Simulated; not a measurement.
In DFT-LDA with PAW potentials, CdTe in the zinc blende structure (F-43m) relaxes to a = 6.409 Å. Te has 4 nearest neighbours from 2.78 Å (tetrahedral); Cd has 4 nearest neighbours from 2.78 Å (tetrahedral). Against the elements it lies at -0.36 eV/atom, with no fitted shifts.

It is gapped at this level: 0.61 eV (direct). The valence maximum lies at Γ and the conduction minimum at Γ. The electron mass is 0.050 mₑ (isotropic).

The bulk modulus is 46.2 GPa. The relaxed-ion elastic constants in GPa are C11 = 58.5, C12 = 40.1, C44 = 21.6. The elastic constants imply a Debye temperature near 166 K. Without the LO–TO term the highest mode at Γ lies at 148 cm⁻¹.

Measured, for comparison: gap (eV) 1.63 [direct; static lattice; as given in Anna Miglio, Véronique Brousseau-Couture, Emile Godbout et al., npj Computational Materials (2020), arXiv:2011.12765] against 0.61 (no spin–orbit coupling); a (Å) 6.480 [room temperature; as given in M J Lucero, T M Henderson, G E Scuseria, Journal of Physics Condensed Matter (2012), arXiv:1111.4515] against 6.409; B₀ (GPa) 43.7 [room temperature; as given in arXiv:2303.01780] against 46.2. The calculation is for a static lattice.

The LDA relaxation kept the symmetry of its start. The references are the lowest solids computed at this level, not always the standard phases. Spin–orbit coupling is left out wherever it is not named.

Potentials: the later of the program's two PAW sets.
